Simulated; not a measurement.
# Si₂O (triplet): one geometry, many settings at a displaced geometry (v1), part 2 of 2

Gaussian basis; the settings change from run to run. Earlier steps stand in the parts before.

## Step 8: MP2 on ROHF/cc-pVDZ

in.yaml reads:

```yaml
crystal:
  periodic: [false, false, false]
  atoms:
    - {symbol: Si, position_ang: [-0.015433, -0.009008, 1.659740]}
    - {symbol: O, position_ang: [-0.016266, -0.025151, 0.010487]}
    - {symbol: Si, position_ang: [0.031698, 0.034159, -1.670227]}
basis:
  gaussian: {orbitals: cc-pVDZ}
magnetization: {spin_polarized: false, initial_magnetization: 2}
correlation: {method: mp2, electrons: all}
accuracy: high
scf: {lower_state_search: full}
```

Started as:

```console
$ dft run in.yaml --threads 1 --pin off --events-out ev --progress --plain --max-ram 2393MiB
```

Output:

```text
Functional definition: HF
  name "HF"
  cite "Fock, Z. Phys. 61, 126 (1930) doi:10.1007/BF01340294"
  parent pbe
  exchange = exact_x
  correlation = 0
981 factors; integrals over basis functions are off by at most 3.3e-9 eV
mean field evaluation 1: about -17757.5972 eV, gradient 3.0e1 eV
mean field evaluation 2: about -17757.6120 eV, gradient 3.0e1 eV
mean field evaluation 4: about -17759.4517 eV, gradient 1.8e0 eV
mean field evaluation 8: about -17759.4699 eV, gradient 1.7e-1 eV
mean field evaluation 16: about -17760.3843 eV, gradient 9.6e-1 eV
mean field evaluation 32: about -17760.3886 eV, gradient 4.1e-3 eV
mean field evaluation 64: about -17760.3886 eV, gradient 1.4e-4 eV
mean field evaluation 96: about -17760.2140 eV, gradient 3.1e-1 eV
mean field evaluation 128: about -17760.3886 eV, gradient 1.2e-8 eV
mean field evaluation 160: about -17760.3886 eV, gradient 5.2e-3 eV
mean field evaluation 192: about -17760.3908 eV, gradient 1.1e-1 eV
mean field evaluation 224: about -17760.2088 eV, gradient 3.1e-1 eV
mean field evaluation 256: about -17760.2093 eV, gradient 4.9e-8 eV
mean field evaluation 288: about -17760.3854 eV, gradient 5.6e-1 eV
mean field evaluation 320: about -17759.4487 eV, gradient 5.2e-1 eV
mean field evaluation 352: about -17760.3886 eV, gradient 9.4e-8 eV
mean field -17760.38864622 eV, -652.6822443248 hartree, gradient 2.9e-8 eV, S^2 2.000000; 20 other end points of the search recorded, 0 dependent functions left out
mean field evaluation 384: about -17759.8004 eV, gradient 3.7e-2 eV
mean field evaluation 416: about -17760.6047 eV, gradient 9.1e-1 eV
mean field evaluation 448: about -17760.4546 eV, gradient 1.2e-1 eV
mean field evaluation 480: about -17758.0770 eV, gradient 2.9e-4 eV
reference -17760.38864622 eV, -652.6822443248 hartree; 19, 17 occupied and 31, 33 virtual orbitals, 981 factors
second order -8.75747418 eV of doubles, -0.12307860 eV of singles
Total energy: -17769.26919900 eV, -653.0085986200 hartree
```

It took 11 s on 1 thread of Arm Neoverse V2, shared host.

## Step 9: HF/6-31G*

in.yaml, as its differences from that of step 8:

```diff
@@ -7,6 +7,5 @@
 basis:
-  gaussian: {orbitals: cc-pVDZ}
+  gaussian: {orbitals: "6-31G*"}
 magnetization: {spin_polarized: false, initial_magnetization: 2}
-correlation: {method: mp2, electrons: all}
-accuracy: high
-scf: {lower_state_search: full}
+hamiltonian: {xc: hf}
+output: {orbitals: {seedname: orbitals}}
```

Same command.

Output:

```text
Functional definition: HF
  name "HF"
  cite "Fock, Z. Phys. 61, 126 (1930) doi:10.1007/BF01340294"
  parent pbe
  exchange = exact_x
  correlation = 0
461 factors; integrals over basis functions are off by at most 1.2e-3 eV
mean field evaluation 1: about -17756.6239 eV, gradient 3.1e1 eV
mean field evaluation 2: about -17756.6559 eV, gradient 3.1e1 eV
mean field evaluation 4: about -17758.6234 eV, gradient 2.0e0 eV
mean field evaluation 8: about -17758.6430 eV, gradient 4.3e-1 eV
mean field evaluation 16: about -17759.1556 eV, gradient 2.1e0 eV
mean field evaluation 32: about -17755.6302 eV, gradient 1.6e1 eV
mean field evaluation 64: about -17759.5544 eV, gradient 2.9e-4 eV
mean field evaluation 96: about -17759.5544 eV, gradient 1.7e-6 eV
mean field evaluation 128: about -17759.5544 eV, gradient 1.5e-5 eV
mean field evaluation 160: about -17759.3457 eV, gradient 2.2e0 eV
mean field evaluation 192: about -17759.5544 eV, gradient 1.8e-4 eV
mean field evaluation 224: about -17759.3778 eV, gradient 3.6e-1 eV
mean field evaluation 256: about -17759.5546 eV, gradient 1.8e-2 eV
mean field evaluation 288: about -17759.5525 eV, gradient 2.5e-1 eV
mean field evaluation 320: about -17759.5544 eV, gradient 3.3e-3 eV
mean field evaluation 352: about -17759.5544 eV, gradient 2.5e-5 eV
mean field evaluation 384: about -17759.5479 eV, gradient 4.8e-1 eV
mean field evaluation 416: about -17759.5541 eV, gradient 9.8e-2 eV
mean field evaluation 448: about -17759.5544 eV, gradient 7.4e-3 eV
mean field evaluation 480: about -17758.8544 eV, gradient 1.4e0 eV
mean field evaluation 512: about -17759.5544 eV, gradient 1.2e-3 eV
mean field evaluation 544: about -17759.5544 eV, gradient 5.6e-6 eV
mean field -17759.55436399 eV, -652.6515850185 hartree, gradient 2.3e-7 eV, S^2 2.000000; 8 other end points of the search recorded, 0 dependent functions left out
reference -17759.55436399 eV, -652.6515850185 hartree; 19, 17 occupied and 34, 36 virtual orbitals, 461 factors
Total energy: -17759.55436399 eV, -652.6515850185 hartree
```

Run time: 15 s. Hardware: 1 thread of Arm Neoverse V2, shared host.

## Step 10: CISD/def2-SVPD

in.yaml, as its differences from that of step 9:

```diff
@@ -7,5 +7,4 @@
 basis:
-  gaussian: {orbitals: "6-31G*"}
+  gaussian: {orbitals: def2-SVPD}
 magnetization: {spin_polarized: false, initial_magnetization: 2}
-hamiltonian: {xc: hf}
-output: {orbitals: {seedname: orbitals}}
+correlation: {active_space: {ras: {orbitals: [6, 2, 52], electrons: 14, max_holes: 2, max_particles: 2}, fixed_orbitals: true}}
```

Launched as before.

Output:

```text
Functional definition: HF
  name "HF"
  cite "Fock, Z. Phys. 61, 126 (1930) doi:10.1007/BF01340294"
  parent pbe
  exchange = exact_x
  correlation = 0
681 factors; integrals over basis functions are off by at most 5.8e-4 eV
mean field evaluation 1: about -17750.7768 eV, gradient 3.2e1 eV
mean field evaluation 2: about -17750.7778 eV, gradient 3.2e1 eV
mean field evaluation 4: about -17752.8380 eV, gradient 2.2e0 eV
mean field evaluation 8: about -17752.8616 eV, gradient 2.1e-1 eV
mean field evaluation 16: about -17753.8754 eV, gradient 9.8e-1 eV
mean field evaluation 32: about -17753.8841 eV, gradient 2.2e-3 eV
mean field evaluation 64: about -17753.8841 eV, gradient 5.3e-3 eV
mean field evaluation 96: about -17753.8841 eV, gradient 4.4e-6 eV
mean field evaluation 128: about -17753.8742 eV, gradient 6.0e-1 eV
mean field evaluation 160: about -17753.8841 eV, gradient 2.1e-10 eV
mean field evaluation 192: about -17753.8842 eV, gradient 1.4e-2 eV
mean field evaluation 224: about -17753.8303 eV, gradient 1.4e0 eV
mean field evaluation 256: about -17753.7257 eV, gradient 5.5e-1 eV
mean field -17753.88410257 eV, -652.4432067545 hartree, gradient 1.5e-6 eV, S^2 2.000000; 15 other end points of the search recorded, 0 dependent functions left out
reference -17753.88410257 eV, -652.4432067545 hartree; 19, 17 occupied and 52, 54 virtual orbitals, 681 factors
state -17762.43344783 eV, -652.7573893980 hartree
Total energy: -17762.43344783 eV, -652.7573893980 hartree
```

Run time: 35 s. Hardware: 1 thread of Arm Neoverse V2, shared host; peak memory 0.28 GiB.

From the report: 422,954 determinants.

## Step 11: All runs side by side

 † marks a result that the program doubts.

```
                                level         correlated  functions  energy (eV)   time
                     MP2 on UHF/6-31G                all         35  -17763.4514  4.3 s
CCSDT(Q)/B/6-31G (on PBE0 orbitals) †  outside noble gas         35  -17763.9829   18 s
                  MP2 on ROHF/cc-pVDZ            valence         50  -17768.8470   18 s
                  MP2 on ROHF/cc-pVDZ                all         50  -17769.2692  9.5 s
                MRCISD+Q(8,6)/6-31G †  outside noble gas         35  -17763.6314   20 s
                 CASSCF(10,6)/cc-pVDZ                            50  -17760.3887   20 s
                  MP2 on ROHF/cc-pVDZ                all         50  -17769.2692   11 s
                            HF/6-31G*                            53  -17759.5544   15 s
                       CISD/def2-SVPD  outside noble gas         71  -17762.4334   35 s
```

## Step 12: Outcome

The summary covers parts 1 to 2.

```
quantity                    value
    runs                        9
quickest  MP2 on UHF/6-31G, 4.3 s
 slowest     CISD/def2-SVPD, 35 s
```

**Reading.** Total energies in different bases, with other cores or another treatment of relativity can't be set against each other. CISD/def2-SVPD took 8 times as long as MP2 on UHF/6-31G; the jobs differ in more than the method.
